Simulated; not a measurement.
For bcc K, r²SCAN (plane waves, PAW) gives:

* **lattice parameter a**: 5.348 Å
* **bulk modulus B0**: 3.4 GPa
* **cohesive energy**: 0.85 eV/atom

Problem. What does HSE06 (PAW) give for the same quantities?

Solution. 
- lattice constant a: 5.331 Å (drops by 0.3 %)
- bulk modulus: 3.5 GPa (is nearly the same)
- cohesive energy: 0.84 eV/atom (is nearly the same)

For comparison: lattice constant a 5.212 Å (measured, low-temperature or extrapolated to 0 K; zero-point anharmonic expansion removed; as tabulated in Csonka et al. (2009), arXiv:0903.4037); bulk modulus 3.8 GPa (measured, corrected for temperature and zero-point phonon effects; as tabulated in Levämäki et al. (2014), arXiv:1402.3671); cohesive energy 0.94 ± 0.008 eV/atom (measured, from 0 K enthalpies of formation; zero-point vibration energy (9/8 kB θD) added; as tabulated in Csonka et al. (2009), arXiv:0903.4037).

Changes are worked out from the printed values.

Unless a cell is named, each level is at its own relaxed cell (r²SCAN 76.48, HSE06 75.75 Å³/atom).

The program's density-functional and Hartree–Fock values are scalar-relativistic unless marked +SOC, with PAW data made under PBE.
